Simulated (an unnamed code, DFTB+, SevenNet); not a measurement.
## Longitudinal phonon frequency at L of fcc Pd: levels of theory against measurement

Reference value: 234 cm⁻¹ (measured, temperature not stated, not corrected to a static lattice; as tabulated in Savrasov and Savrasov (1996), arXiv:cond-mat/9604124).

**Question.** What do GFN1-xTB, SevenNet-l3i5, LDA, PBE, r²SCAN give, and how far is each from the reference?

**Answer.** 
| level (code) | value (cm⁻¹) | cell (Å³/atom) | difference (%) |
|---|---|---|---|
| GFN1-xTB (DFTB+) | 195 | 15.91 | -16.7 |
| SevenNet-l3i5 (SevenNet) | 191 | 15.46 | -18.4 |
| LDA (unnamed code) | 244 | 14.15 | +4.3 |
| PBE (unnamed code) | 215 | 15.33 | -8.1 |
| r²SCAN (unnamed code) | 224 | 14.93 | -4.3 |

Nearest, and too close to rank with a margin of 3.0 % (twice that across the reference) picked here for doubts on the reference and the settings, and for temperature and zero-point motion: LDA (+4.3 %), r²SCAN (-4.3 %). PBE (-8.1 %) lies farther off than r²SCAN, but is too close to rank against LDA, which lies on the other side of the reference. SevenNet-l3i5 (-18.4 %) and GFN1-xTB (-16.7 %) lie farthest from it, too close to rank between themselves. Within 5 %: LDA, r²SCAN.

The reference has no zero-point or thermal correction, while the calculations are for a static lattice, so the differences are not the levels' errors alone.  GFN1-xTB: the method was fitted mainly to molecules. Each level is taken at its own relaxed cell. Cutoffs differ between the levels. The unnamed code's density-functional and Hartree–Fock values are scalar-relativistic unless marked +SOC, with PAW data made under PBE.

Machine-learned potentials (SevenNet-l3i5) are trained on DFT data, which may include these solids.

Differences are worked out from the printed values.

The unnamed code is a first-principles code.
